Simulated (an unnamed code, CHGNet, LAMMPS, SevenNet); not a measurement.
## Ladder of methods for the surface energy (computed: mean of the (100), (110) and (111) faces) of fcc Pb

Reference value: 0.59 J/m² (measured, temperature not stated, estimated from liquid surface tension; average face, our sources range from 0.52 to 0.60; as tabulated in Galanakis et al. (2002), arXiv:cond-mat/0110236).

```
level (code)                         value (J/m²)
-----------------------------------  ------------
Lennard-Jones jacobson2022 (LAMMPS)          1.11
CHGNet 0.3.0                                 0.13
SevenNet-0                                   0.20
LDA (unnamed code)                                 0.46
PBE (unnamed code)                                  ___
PBEsol (unnamed code)                               ___
r²SCAN (unnamed code)                              0.31
```

Fill in the missing entries.


- PBE (unnamed code), value (J/m²): 0.30
- PBEsol (unnamed code), value (J/m²): 0.41

Differences against the reference: Lennard-Jones jacobson2022 +88 %, CHGNet 0.3.0 -78 %, SevenNet-0 -66 %, LDA -22 %, PBE -49 %, PBEsol -31 %, r²SCAN -47 %.

The levels aren't ranked against this reference (sources at odds).

Density-functional levels without +SOC have no spin–orbit coupling. Computed faces are unreconstructed. Each level is taken at its own relaxed cell. The unnamed code's density-functional and Hartree–Fock values are scalar-relativistic unless marked +SOC, with PAW data made under PBE.

Empirical potentials (Lennard-Jones jacobson2022) are fitted to chosen data: where that held the value shown, agreement is built in, and what lay outside the fit can be far off. Machine-learned potentials (CHGNet 0.3.0, SevenNet-0) are trained on DFT data for bulk crystals, so surfaces test them outside that data, even where the bulk solid is in it.

Differences are worked out from the printed values.
